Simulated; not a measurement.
# Data sheet: SrO (DFT)

SrO:
Space group Fm-3m (No. 225); a = b = c = 5.1535 Å, α = β = γ = 90.00°

```
atom  site  symmetry       x       y       z
----  ----  --------  ------  ------  ------
Sr      4b      m-3m  0.5000  0.5000  0.5000
O       4a      m-3m  0.0000  0.0000  0.0000
```
(The calculation used a cell of 2 atoms; values per cell refer to that cell.)

Space group Fm-3m (No. 225), rock salt; conventional cell a = b = c = 5.1535 Å, α = β = γ = 90.00°.

Method: the unnamed program at the HSE06 level (PAW). Structure relaxed to zero pressure with the same functional. Other levels are named where they apply.

### Cell and energy

```yaml
volume_per_atom: 17.11 Å³
density: 5.03 g/cm³
```

### Electronic structure

```yaml
band_gap: 4.79 eV (indirect)
valence_band_maximum: at Γ
conduction_band_minimum: at X (3 equivalent valleys)
smallest_direct_gap_on_the_standard_path: 4.89 eV
Gap with spin–orbit coupling: 4.77 eV (at the special points and the edges found without it)
```

### Mechanics

```yaml
Bulk modulus (Birch–Murnaghan fit): 92.6 GPa
Pressure derivative B′: 4.5
```

### Charges

```yaml
bader_charges: Sr +1.54, O -1.54 e
```

Measured values beside these (the calculation is for a static lattice, so differences also hold thermal and zero-point effects unless the basis says static lattice):

| quantity | measured | HSE06 | basis and source |
|---|---|---|---|
| a (Å) | 5.160 | 5.154 | room temperature; 300 K; as given in Juan A. Santana, Jaron T. Krogel, Paul R. C. Kent et al., The Journal of Chemical Physics (2016), arXiv:1608.06321 |
| B₀ (GPa) | 91.0 | 92.6 | room temperature; 300 K; as given in Juan A. Santana, Jaron T. Krogel, Paul R. C. Kent et al., The Journal of Chemical Physics (2016), arXiv:1608.06321 |

The HSE06 relaxation kept the symmetry of its start. The hybrid was solved on a coarse mesh, the path and, where they were found, the r²SCAN edge points; its band edges are the extreme levels among these. Scalar-relativistic: spin–orbit coupling is off unless named, which matters more the heavier the elements.

Potentials: the earlier of the program's two PAW sets. The files were generated under PBE; for other functionals the program regenerates the frozen cores, and for LDA and PBEsol the local potential too.
